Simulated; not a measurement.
1T (CdI2-type) ZrS2, treated with HSE06+SOC (PAW).

Numerical settings: plane-wave cutoff 460 eV, 9×9×4 k mesh (along the axes of the cell as run), Fermi–Dirac smearing 0.01 eV, PAW data made under PBE.

Cell (measured lattice):

ZrS₂ has the trigonal space group P-3m1 (No. 164), the CdI2 type structure, Pearson symbol hP3. Lattice parameters: a = b = 3.662 Å, c = 5.813 Å, α = β = 90.00°, γ = 120.00°. Zr on 1a has 6 S at 2.555 Å (octahedral). S on 2d is surrounded by 3 Zr at 2.555 Å (trigonal pyramidal). (Neighbours: up to the widest gap in distance over summed covalent radii, below 1.35, at either atom; cation-cation and far metal-metal contacts left out.)

Task: Predict the band gap and smallest direct gap on the k points sampled.

Result: 
- band gap: 1.64 eV (indirect)
- smallest direct gap on the k points sampled: 2.34 eV

Measured, for comparison: band gap 1.7 eV (temperature not stated, no zero-point or thermal correction, fundamental, indirect, our sources range from 1.68 to 1.78; as tabulated in Rybak et al. (2022), arXiv:2210.12074).

Note: cell and atoms aren't relaxed at this level (largest force component 0.05 eV/Å, pressure 1.2 GPa).

Computed values are for the static lattice.

The result took around 25 core-minutes (rough).

The program is a quantum-chemistry and plane-wave code.
